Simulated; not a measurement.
In the unnamed program at the PBE level (PAW), BAs in the zinc blende structure (F-43m) relaxes to a = 4.809 Å. B has 4 nearest neighbours from 2.08 Å (tetrahedral); As has 4 nearest neighbours from 2.08 Å (tetrahedral). Against the elements it lies at -0.027 eV/atom, with no fitted shifts.

It is gapped at this level: 1.20 eV (indirect). The valence maximum lies at Γ and the conduction minimum on the Γ–X line, 80 % of the way from Γ (6 equivalent valleys). The electron mass is 0.22, 0.22, 1.1 mₑ (principal values).

The bulk modulus is 131 GPa.

Measured, for comparison: gap (eV) 1.82 [indirect, absorption edge; room temperature; sources disagree; as given in Joon Sang Kang, Man Li, Huan Wu et al., Applied Physics Letters (2019), arXiv:1911.11281] against 1.20 (no spin–orbit coupling); a (Å) 4.777 [room temperature; as given in M J Lucero, T M Henderson, G E Scuseria, Journal of Physics Condensed Matter (2012), arXiv:1111.4515] against 4.809; B₀ (GPa) 142 [temperature not stated; as given in PMC11618452 (zinc blende boron arsenide), quoting Tian et al.] against 131. The calculation is for a static lattice.

The PBE relaxation kept the symmetry of its start. The volume moved by 20 % from the start of the relaxation. The references are the lowest solids computed at this level, not always the standard phases. Spin–orbit coupling is left out wherever it is not named.

Potentials: the later of the program's two PAW sets.
